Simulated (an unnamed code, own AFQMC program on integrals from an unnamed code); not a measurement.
**NO (doublet): AFQMC on the coupled-cluster ladder at distance N1–O2 = 2.066 Å, cc-pVDZ**

How near does AFQMC come to the top of the ladder for NO (doublet)?

Method: cc-pVDZ, frozen cores; program: unnamed code, Gaussian basis, and an in-house AFQMC program on its integrals; all values are calculated.

To be run: PBE (unrestricted); r2SCAN (unrestricted); PBE0 (unrestricted); B3LYP (unrestricted); wB97M-V (unrestricted); B2PLYP (unrestricted); CCSD(T) on UHF; CCSDT(Q) on UHF; Phaseless AFQMC, CISD trial on UHF; CCSD(T) on ROHF; CCSDT(Q) on ROHF; Phaseless AFQMC, CISD trial on ROHF; Phaseless AFQMC, CISD trial on ROHF.

7 further runs of the same task are left out: 1 for a known fault of the program, 6 that didn't finish.

**1. The geometry**

The geometry derives from a PBE0/def2-TZVP stationary point (not a proven minimum). One bond is set to the value named and the two fragments are kept rigid.

2 atoms, charge 0, spin multiplicity 2.

Atoms are counted from 1 here; the program's logs count them from 0.

No contacts short enough for the rule that draws bonds.

**2. PBE (unrestricted)**

File in.yaml:

```yaml
crystal:
  periodic: [false, false, false]
  atoms:
    - {symbol: N, position_ang: [0.000000, 0.000000, 0.000000]}
    - {symbol: O, position_ang: [0.000000, 0.000000, 2.066000]}
basis:
  gaussian: {orbitals: cc-pVDZ}
magnetization: {spin_polarized: true, initial_magnetization: 1}
hamiltonian: {xc: {name: PBE}}
output: {orbitals: {seedname: orbitals}}
```

Started as:

```bash
> dft run in.yaml --threads 1 --pin off --events-out ev --progress --plain --max-ram 1382MiB
```

Log:

```text
Functional definition: PBE
  name "PBE"
  cite "Perdew, Burke & Ernzerhof, Phys. Rev. Lett. 77, 3865 (1996) doi:10.1103/PhysRevLett.77.3865"
  parent pbe
  parameter kappa = 0.804
  parameter beta = 0.06672455060314922
  exchange = pbe_x(kappa = kappa, mu = beta*pi^2/3)
  correlation = pbe_c(beta = beta)
333 factors; their error is unknown
mean field evaluation 1: about -3507.3193 eV, gradient 5.8e1 eV
mean field evaluation 2: about -3343.1445 eV, gradient 1.5e2 eV
mean field evaluation 4: about -3512.4626 eV, gradient 4.7e1 eV
mean field evaluation 8: about -3519.7886 eV, gradient 3.2e1 eV
mean field evaluation 16: about -3524.2276 eV, gradient 2.0e-4 eV
mean field evaluation 32: about -3524.8867 eV, gradient 1.4e-4 eV
mean field evaluation 64: about -3516.3231 eV, gradient 1.6e1 eV
mean field -3524.88670706 eV, -129.5371972304 hartree, gradient 3.2e-6 eV, S^2 2.017793; 6 other end points of the search recorded, 0 dependent functions left out
reference -3524.88671661 eV, -129.5371975812 hartree; 8, 7 occupied and 20, 21 virtual orbitals, 333 factors
Total energy: -3524.88671661 eV, -129.5371975812 hartree
```

Wall time 1.6 s (1 thread of Arm Neoverse V1, shared host).

From the report: ⟨S²⟩ of the determinant 2.018 (pure doublet: 0.75). The determinant is far from a pure spin state, so its energy mixes those of several spin states (harmless only where they are near-degenerate, as at dissociation).

**3. r2SCAN (unrestricted)**

in.yaml, as its differences from that of step 2:

```diff
@@ -8,3 +8,2 @@
 magnetization: {spin_polarized: true, initial_magnetization: 1}
-hamiltonian: {xc: {name: PBE}}
-output: {orbitals: {seedname: orbitals}}
+hamiltonian: {xc: {name: r2SCAN}}
```

Same command.

Log:

```text
Functional definition: r2SCAN
  name "r2SCAN"
  cite "Furness, Kaplan, Ning, Perdew & Sun, J. Phys. Chem. Lett. 11, 8208 (2020) doi:10.1021/acs.jpclett.0c02405"
  cite "Furness, Kaplan, Ning, Perdew & Sun, J. Phys. Chem. Lett. 11, 9248 (2020) doi:10.1021/acs.jpclett.0c03077"
  parent r2scan
  parameter k0 = 0.174
  parameter k1 = 0.065
  parameter a1 = 4.9479
  exchange = r2scan_x(k0 = k0, k1 = k1, a1 = a1)
  correlation = r2scan_c
333 factors; their error is unknown
mean field evaluation 1: about -3507.9087 eV, gradient 5.7e1 eV
mean field evaluation 2: about -3343.7885 eV, gradient 1.5e2 eV
mean field evaluation 4: about -3515.8261 eV, gradient 5.0e1 eV
mean field evaluation 8: about -3520.3703 eV, gradient 3.5e1 eV
mean field evaluation 16: about -3527.2622 eV, gradient 2.9e-3 eV
mean field evaluation 32: about -3527.2622 eV, gradient 4.8e-5 eV
mean field -3527.26219287 eV, -129.6244947238 hartree, gradient 3.4e-5 eV, S^2 2.253915; 2 other end points of the search recorded, 0 dependent functions left out
reference -3527.26219550 eV, -129.6244948205 hartree; 8, 7 occupied and 20, 21 virtual orbitals, 333 factors
Total energy: -3527.26219550 eV, -129.6244948205 hartree
```

Run time: 1.7 s. Hardware: 1 thread of Arm Neoverse V1, shared host.

From the report: ⟨S²⟩ of the determinant 2.254 (pure doublet: 0.75). The determinant is far from a pure spin state, so its energy mixes those of several spin states (harmless only where they are near-degenerate, as at dissociation).

**4. PBE0 (unrestricted)**

in.yaml, as its differences from that of step 3:

```diff
@@ -8,2 +8,3 @@
 magnetization: {spin_polarized: true, initial_magnetization: 1}
-hamiltonian: {xc: {name: r2SCAN}}
+hamiltonian: {xc: {name: PBE0}}
+output: {orbitals: {seedname: orbitals}}
```

Same command.

Log (excerpt; [...] marks lines left out):

```text
Functional definition: PBE0
  name "PBE0"
  cite "Adamo & Barone, J. Chem. Phys. 110, 6158 (1999) doi:10.1063/1.478522"
  cite "Perdew, Burke & Ernzerhof, Phys. Rev. Lett. 77, 3865 (1996) doi:10.1103/PhysRevLett.77.3865"
  parent pbe
[...]
267 factors; integrals over basis functions are off by at most 4.5e-4 eV
[...]
mean field -3525.05091575 eV, -129.5432317885 hartree, gradient 4.4e-5 eV, S^2 2.342589; 2 other end points of the search recorded, 0 dependent functions left out
reference -3525.05092307 eV, -129.5432320574 hartree; 8, 7 occupied and 20, 21 virtual orbitals, 267 factors
Total energy: -3525.05092307 eV, -129.5432320574 hartree
```

It took 0.72 s on 1 thread of Arm Neoverse V1, shared host.

From the report: ⟨S²⟩ of the determinant 2.343 (pure doublet: 0.75). The determinant is far from a pure spin state, so its energy mixes those of several spin states (harmless only where they are near-degenerate, as at dissociation).

**5. B3LYP (unrestricted)**

in.yaml, as its differences from that of step 4:

```diff
@@ -8,3 +8,2 @@
 magnetization: {spin_polarized: true, initial_magnetization: 1}
-hamiltonian: {xc: {name: PBE0}}
-output: {orbitals: {seedname: orbitals}}
+hamiltonian: {xc: {name: B3LYP}}
```

Same command.

Log (excerpt; [...] marks lines left out):

```text
Functional definition: B3LYP
  name "B3LYP"
  cite "Stephens, Devlin, Chabalowski & Frisch, J. Phys. Chem. 98, 11623 (1994) doi:10.1021/j100096a001"
  cite "Becke, Phys. Rev. A 38, 3098 (1988) doi:10.1103/PhysRevA.38.3098"
  cite "Lee, Yang & Parr, Phys. Rev. B 37, 785 (1988) doi:10.1103/PhysRevB.37.785"
  cite "Vosko, Wilk & Nusair, Can. J. Phys. 58, 1200 (1980) doi:10.1139/p80-159"
[...]
267 factors; integrals over basis functions are off by at most 4.5e-4 eV
[...]
mean field -3528.82724666 eV, -129.6820093898 hartree, gradient 1.0e-5 eV, S^2 2.264285; 2 other end points of the search recorded, 0 dependent functions left out
reference -3528.82734011 eV, -129.6820128239 hartree; 8, 7 occupied and 20, 21 virtual orbitals, 267 factors
Total energy: -3528.82734011 eV, -129.6820128239 hartree
```

It took 0.75 s on 1 thread of Arm Neoverse V1, shared host.

From the report: ⟨S²⟩ of the determinant 2.264 (pure doublet: 0.75). The determinant is far from a pure spin state, so its energy mixes those of several spin states (harmless only where they are near-degenerate, as at dissociation).

**6. wB97M-V (unrestricted)**

in.yaml, as its differences from that of step 5:

```diff
@@ -8,2 +8,3 @@
 magnetization: {spin_polarized: true, initial_magnetization: 1}
-hamiltonian: {xc: {name: B3LYP}}
+hamiltonian: {xc: {name: wB97M-V}}
+output: {orbitals: {seedname: orbitals}}
```

The command is unchanged.

Log (excerpt; [...] marks lines left out):

```text
Functional definition: wB97M-V
  name "wB97M-V"
  cite "Mardirossian & Head-Gordon, J. Chem. Phys. 144, 214110 (2016) doi:10.1063/1.4952647"
  cite "Becke, J. Chem. Phys. 107, 8554 (1997) doi:10.1063/1.475007"
  cite "Vydrov & Van Voorhis, J. Chem. Phys. 133, 244103 (2010) doi:10.1063/1.3521275"
  # Of w^i u^j: cxij and so on, Table III.
[...]
  gx(w, u) = 1 - cx + cx01*u + cx10*w
  gss(w, u) = css00 + css04*u^4 + css10*w + css20*w^2 + css43*w^4*u^3
  gos(w, u) = cos00 + cos10*w + (cos20 + cos21*u)*w^2 + (cos60 + cos61*u)*w^6
[...]
      + integral(e_c_pw_mod_opposite_spin*gos(b97_w_opposite, b97_u_opposite)) + vv10(b, c)
267 factors; integrals over basis functions are off by at most 4.5e-4 eV
55 factors; integrals over basis functions are off by at most 7.1e-5 eV
[...]
mean field -3527.85857176 eV, -129.6464112437 hartree, gradient 1.0e-5 eV, S^2 2.364600; 2 other end points of the search recorded, 0 dependent functions left out
reference -3527.85858305 eV, -129.6464116588 hartree; 8, 7 occupied and 20, 21 virtual orbitals, 267 factors
Total energy: -3527.85858305 eV, -129.6464116588 hartree
```

Wall time 2.6 s (1 thread of Arm Neoverse V1, shared host).

From the report: ⟨S²⟩ of the determinant 2.365 (pure doublet: 0.75). The determinant is far from a pure spin state, so its energy mixes those of several spin states (harmless only where they are near-degenerate, as at dissociation).

**7. B2PLYP (unrestricted)**

in.yaml, as its differences from that of step 6:

```diff
@@ -8,3 +8,3 @@
 magnetization: {spin_polarized: true, initial_magnetization: 1}
-hamiltonian: {xc: {name: wB97M-V}}
-output: {orbitals: {seedname: orbitals}}
+hamiltonian: {xc: {name: B2PLYP}}
+correlation: {electrons: outside_noble_gas}
```

Launched as before.

Log (excerpt; [...] marks lines left out):

```text
Functional definition: B2PLYP
  name "B2PLYP"
  cite "Grimme, J. Chem. Phys. 124, 034108 (2006) doi:10.1063/1.2148954"
  cite "Becke, Phys. Rev. A 38, 3098 (1988) doi:10.1103/PhysRevA.38.3098"
  cite "Lee, Yang & Parr, Phys. Rev. B 37, 785 (1988) doi:10.1103/PhysRevB.37.785"
[...]
267 factors; integrals over basis functions are off by at most 4.5e-4 eV
[...]
mean field -3524.28766961 eV, -129.5151830100 hartree, gradient 2.0e-6 eV, S^2 2.506692; 3 other end points of the search recorded, 0 dependent functions left out
2 core orbitals not correlated: weight in the atoms' cores, before any rotation towards them, 1.000 or more for the frozen orbitals, at most 0.000 for the correlated occupied ones
reference -3524.28773016 eV, -129.5151852354 hartree; 6, 5 occupied and 20, 21 virtual orbitals, 267 factors
second order -6.09765975 eV of doubles, -0.00000000 eV of singles
Total energy: -3525.93409829 eV, -129.5756881484 hartree
```

Run time: 0.99 s. Hardware: 1 thread of Arm Neoverse V1, shared host.

From the report: ⟨S²⟩ of the determinant 2.507 (pure doublet: 0.75). The determinant is far from a pure spin state, so its energy mixes those of several spin states (harmless only where they are near-degenerate, as at dissociation).

**8. CCSD(T) on UHF**

in.yaml, as its differences from that of step 7:

```diff
@@ -8,3 +8,2 @@
 magnetization: {spin_polarized: true, initial_magnetization: 1}
-hamiltonian: {xc: {name: B2PLYP}}
-correlation: {electrons: outside_noble_gas}
+correlation: {method: ccsd_t, electrons: outside_noble_gas, hamiltonian_folder: ham}
```

Same command.

Log (excerpt; [...] marks lines left out):

```text
Functional definition: HF
  name "HF"
  cite "Fock, Z. Phys. 61, 126 (1930) doi:10.1007/BF01340294"
  parent pbe
[...]
267 factors; integrals over basis functions are off by at most 4.5e-4 eV
[...]
mean field -3515.04401456 eV, -129.1754849527 hartree, gradient 1.5e-6 eV, S^2 2.634314; 25 other end points of the search recorded, 0 dependent functions left out
determinant -3515.04401456 eV, -129.1754849527 hartree, with singles and doubles -3520.91970932 eV, -129.3914127525 hartree
determinant -3514.31430522 eV, -129.1486686290 hartree, with singles and doubles -3520.01176917 eV, -129.3580465673 hartree
determinant -3513.48432821 eV, -129.1181675364 hartree, with singles and doubles -3519.83442852 eV, -129.3515294187 hartree
determinant -3513.40532679 eV, -129.1152642879 hartree, with singles and doubles -3519.76035253 eV, -129.3488071761 hartree
[...]
determinant -3511.57421799 eV, -129.0479722805 hartree, with singles and doubles -3518.35605978 eV, -129.2972003696 hartree
determinant -3508.82746448 eV, -128.9470309509 hartree, with singles and doubles -3516.02045863 eV, -129.2113686102 hartree
determinant -3511.57315175 eV, -129.0479330969 hartree, with singles and doubles -3520.48057275 eV, -129.3752747810 hartree
2 core orbitals not correlated: weight in the atoms' cores, before any rotation towards them, 1.000 or more for the frozen orbitals, at most 0.000 for the correlated occupied ones
reference -3515.04401456 eV, -129.1754849527 hartree; 6, 5 occupied and 20, 21 virtual orbitals, 267 factors
second order -4.90983943 eV of doubles, -0.00000000 eV of singles
cycle   1  -5.87841702 eV  change   -2.7e-3 eV  update   4.6e-3
[...]
cycle  15  -5.90542654 eV  change    2.6e-7 eV  update   4.4e-6
perturbative correction -0.10767067 eV, -0.0039568241 hartree
Total energy: -3521.05711177 eV, -129.3964621991 hartree
```

It took 2.8 s on 1 thread of Arm Neoverse V1, shared host.

From the report: ⟨S²⟩ of the determinant 2.634 (pure doublet: 0.75); correlation -6.0131 eV; T1 0.030; largest double amplitude 0.12. The determinant is far from a pure spin state, so its energy mixes those of several spin states (harmless only where they are near-degenerate, as at dissociation).

This run also writes the integrals to the folder ham.

**9. CCSDT(Q) on UHF**

in.yaml, as its differences from that of step 8:

```diff
@@ -8,2 +8,2 @@
 magnetization: {spin_polarized: true, initial_magnetization: 1}
-correlation: {method: ccsd_t, electrons: outside_noble_gas, hamiltonian_folder: ham}
+correlation: {method: ccsdt_q, electrons: outside_noble_gas}
```

Launched as before.

Log (excerpt; [...] marks lines left out):

```text
Functional definition: HF
  name "HF"
  cite "Fock, Z. Phys. 61, 126 (1930) doi:10.1007/BF01340294"
  parent pbe
[...]
445 factors; integrals over basis functions are off by at most 1.6e-7 eV
[...]
mean field -3515.04403959 eV, -129.1754858724 hartree, gradient 1.5e-6 eV, S^2 2.634314; 25 other end points of the search recorded, 0 dependent functions left out
determinant -3515.04403959 eV, -129.1754858724 hartree, with singles and doubles -3520.91973411 eV, -129.3914136634 hartree
determinant -3514.31433064 eV, -129.1486695633 hartree, with singles and doubles -3520.01179548 eV, -129.3580475343 hartree
determinant -3513.48435773 eV, -129.1181686214 hartree, with singles and doubles -3519.83445856 eV, -129.3515305228 hartree
determinant -3513.40536093 eV, -129.1152655425 hartree, with singles and doubles -3519.76038682 eV, -129.3488084363 hartree
[...]
determinant -3511.57425954 eV, -129.0479738075 hartree, with singles and doubles -3518.35610737 eV, -129.2972021184 hartree
determinant -3508.82750190 eV, -128.9470323261 hartree, with singles and doubles -3516.02050447 eV, -129.2113702951 hartree
determinant -3511.57317746 eV, -129.0479340420 hartree, with singles and doubles -3520.48059872 eV, -129.3752757356 hartree
2 core orbitals not correlated: weight in the atoms' cores, before any rotation towards them, 1.000 or more for the frozen orbitals, at most 0.000 for the correlated occupied ones
reference -3515.04403959 eV, -129.1754858724 hartree; 6, 5 occupied and 20, 21 virtual orbitals, 445 factors
second order -4.90984518 eV of doubles, -0.00000000 eV of singles
cycle   1  -5.58144294 eV  change   -6.7e-1 eV  update   5.3e-2
[...]
cycle  70  -6.14643069 eV  change    2.6e-9 eV  update   9.3e-8
perturbative correction -0.02654659 eV, -0.0009755691 hartree
Total energy: -3521.21701687 eV, -129.4023386033 hartree
```

Wall time 15 s (1 thread of Arm Neoverse V1, shared host).

From the report: ⟨S²⟩ of the determinant 2.634 (pure doublet: 0.75); correlation -6.1730 eV; T1 0.051; largest double amplitude 0.26. The determinant is far from a pure spin state, so its energy mixes those of several spin states (harmless only where they are near-degenerate, as at dissociation).

**10. Phaseless AFQMC, CISD trial on UHF**

It reads the integrals that the CCSD(T) run on this determinant wrote.

Started as:

```bash
> afqmc ham --method phaseless --trial cisd --walkers 60 --populations 1 --least-time 40 --time-step 0.005 --steps-per-block 50 --equilibration-blocks 40 --max-blocks 300 --target-error 0.0008 --factor-cut 1e-05 --start spin_pure --seed 6443 --release-times 0.24,0.51,0.99,1.62,2.4 --release-step 0.03 --release-every 4 --taylor-order 6
```

Log:

```text
orbitals 26  electrons 6 5  factors 164 of 267
reference energy -129.17548495 Eh
CCSD correlation -0.21702038 Eh in 24 cycles, weight of the determinant in the CISD state 0.8991
energy of the start -129.356770 Eh
 block  time / (1/Eh)  mean weight  energy / Eh
     1     0.250  1.0022  -129.385004
     2     0.500  0.9985  -129.402281
     3     0.750  1.0002  -129.398907
     4     1.000  0.9974  -129.410206
     5     1.250  1.0007  -129.402239
     6     1.500  1.0017  -129.399533
     7     1.750  0.9966  -129.404686
     8     2.000  1.0012  -129.401121
     9     2.250  0.9992  -129.407166
    10     2.500  1.0009  -129.412997
    11     2.750  0.9984  -129.408250
    16     4.000  0.9990  -129.403429
    21     5.250  0.9963  -129.401283
    26     6.500  0.9992  -129.408066
    31     7.750  0.9982  -129.399751
    36     9.000  1.0005  -129.395082
    41    10.250  1.0006  -129.402710
    46    11.500  1.0009  -129.399976
    51    12.750  0.9990  -129.408141
    56    14.000  0.9995  -129.401211
    61    15.250  0.9958  -129.399823
    66    16.500  1.0034  -129.401451
    71    17.750  1.0039  -129.410099
    76    19.000  0.9988  -129.405653
    81    20.250  1.0001  -129.403665
    86    21.500  1.0047  -129.399187
    91    22.750  0.9990  -129.397579
    96    24.000  0.9984  -129.401506
   101    25.250  0.9993  -129.404462
   106    26.500  0.9990  -129.406926
   111    27.750  0.9996  -129.396167
   116    29.000  0.9960  -129.396005
   121    30.250  1.0038  -129.397366
   126    31.500  1.0021  -129.414521
   131    32.750  0.9996  -129.406979
   136    34.000  1.0026  -129.400569
   141    35.250  0.9977  -129.398523
   146    36.500  1.0027  -129.406777
   151    37.750  0.9989  -129.404366
   156    39.000  1.0008  -129.401667
   161    40.250  1.0007  -129.404368
   166    41.500  0.9987  -129.404916
   171    42.750  0.9969  -129.408339
   176    44.000  1.0005  -129.411303
   181    45.250  0.9976  -129.403766
   186    46.500  0.9943  -129.417964
   191    47.750  0.9975  -129.408035
   196    49.000  0.9966  -129.410908
blocks merged  error / Eh  count
     1  0.000456  160
     2  0.000558  80
     4  0.000619  40
     8  0.000750  20
    16  0.000696  10
released: time / (1/Eh)  energy / Eh  error  mean overlap
  0.24  -129.404852  0.000807  1.0090
  0.51  -129.405505  0.001064  1.0140
  0.99  -129.405791  0.001200  1.0155
  1.62  -129.406891  0.001524  1.0198
  2.40  -129.407114  0.001605  0.9907
energy -129.404915 +/- 0.000750 Eh
```

Energy -3521.2871 ± 0.0204 eV. Caveats: constraint bias not in the error.

**11. CCSD(T) on ROHF**

File in.yaml:

```yaml
crystal:
  periodic: [false, false, false]
  atoms:
    - {symbol: N, position_ang: [0.000000, 0.000000, 0.000000]}
    - {symbol: O, position_ang: [0.000000, 0.000000, 2.066000]}
basis:
  gaussian: {orbitals: cc-pVDZ}
magnetization: {spin_polarized: false, initial_magnetization: 1}
correlation: {method: ccsd_t, electrons: outside_noble_gas, hamiltonian_folder: ham}
```

Started as:

```bash
> dft run in.yaml --threads 1 --pin off --events-out ev --progress --plain --max-ram 1382MiB
```

Log (excerpt; [...] marks lines left out):

```text
Functional definition: HF
  name "HF"
  cite "Fock, Z. Phys. 61, 126 (1930) doi:10.1007/BF01340294"
  parent pbe
[...]
267 factors; integrals over basis functions are off by at most 4.5e-4 eV
[...]
mean field -3508.70517258 eV, -128.9425368064 hartree, gradient 7.7e-7 eV, S^2 0.750000; 27 other end points of the search recorded, 0 dependent functions left out
[...]
determinant -3508.70517258 eV, -128.9425368064 hartree, with singles and doubles -3516.03906470 eV, -129.2120523708 hartree
determinant -3508.54505553 eV, -128.9366526136 hartree, with singles and doubles -3517.91731634 eV, -129.2810768456 hartree
determinant -3508.34718839 eV, -128.9293811301 hartree, with singles and doubles -3517.57407335 eV, -129.2684628983 hartree
determinant -3508.23654190 eV, -128.9253149467 hartree, with singles and doubles -3515.03495459 eV, -129.1751520048 hartree
[...]
determinant -3505.57282530 eV, -128.8274251673 hartree, with singles and doubles -3518.86869038 eV, -129.3160391964 hartree
determinant -3505.57282530 eV, -128.8274251673 hartree, with singles and doubles -3520.48511158 eV, -129.3754415802 hartree
[...]
unrestricted determinant -3515.04401456 eV, -129.1754849527 hartree, S^2 2.6343
2 core orbitals not correlated: weight in the atoms' cores, before any rotation towards them, 1.000 or more for the frozen orbitals, at most 0.000 for the correlated occupied ones
reference -3505.57282530 eV, -128.8274251673 hartree; 6, 5 occupied and 20, 21 virtual orbitals, 267 factors
second order -16.09555057 eV of doubles, -0.09645835 eV of singles
cycle   1  -14.91228867 eV  change   -2.4e-6 eV  update   7.7e-6
[...]
cycle   3  -14.91228282 eV  change    2.4e-6 eV  update   1.8e-6
perturbative correction -0.47476314 eV, -0.0174472235 hartree
WARN: the results are in doubt because among natural orbitals the method converges to other amplitudes
Total energy: -3520.95987127 eV, -129.3928886767 hartree
In doubt: among natural orbitals the method converges to other amplitudes
```

It took 4 s on 1 thread of Arm Neoverse V1, shared host.

From the report: correlation -15.3870 eV; T1 0.253; largest double amplitude 0.23. Mind the lines of doubt at the end of the log.

This run also writes the integrals to the folder ham.

(Continued in part 2 of 2.)
